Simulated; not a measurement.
Reaction: C2H6S (SMILES CSC) → C2H6S (SMILES C(C)S)
Each species at its own B3LYP-D3(BJ)/def2-TZVP minimum, one conformer; ethanethiol is the anti (Cs) conformer, not the lower-lying gauche one.

Total energies in hartree. Radicals and triplets start from unrestricted determinants; spin-orbit coupling is neglected. Correlated methods leave the cores frozen. No relativity.

```tsv
species	HF/cc-pV(T+d)Z	CCSD(T)/cc-pV(T+d)Z	HF/cc-pV(Q+d)Z	CCSD(T)/cc-pV(Q+d)Z	CCSD(T)/cc-pV(D+d)Z	CCSDT(Q)/cc-pV(D+d)Z
1: C2H6S (methylsulfanylmethane, SMILES CSC)	-476.80438	-477.40946	-476.81330	-477.45258	-477.25546	-477.25726
2: C2H6S (ethanethiol, SMILES CCS)	-476.80680	-477.41208	-476.81570	-477.45475	-477.26037	-477.26211
```

Q: Work out the isomerisation energy (enthalpy at 298 K, B3LYP-D3(BJ) rigid-rotor harmonic-oscillator terms) in kcal/mol: take Hartree-Fock from cc-pV(Q+d)Z, extrapolate the CCSD(T) correlation energy as X^-3 (X = 3, 4), and add CCSDT(Q) - CCSD(T) in cc-pV(D+d)Z. The further terms named in the bracket sum to -0.00093 hartree. 1 hartree = 627.51 kcal/mol.

A: 
Species 1: correlation (64·(-0.63928) - 27·(-0.60508))/37 = -0.66424; step -0.00180; E1 = -476.81330 + (-0.66424) + (-0.00180) = -477.47934
Species 2: correlation (64·(-0.63905) - 27·(-0.60528))/37 = -0.66369; step -0.00174; E2 = -476.81570 + (-0.66369) + (-0.00174) = -477.48113
-1·E1 +1·E2 -0.00093 = -0.00272 hartree = -1.7 kcal/mol. From measured enthalpies of formation at 298 K: -2.2 kcal/mol (G2/97 table in ASE (Curtiss et al.)). The calculations leave out spin-orbit terms. The composite differs from it by +0.5 kcal/mol; core, relativistic and spin-orbit terms are not in it, and it takes anti ethanethiol, whereas the measured gas is mostly the lower gauche conformer.
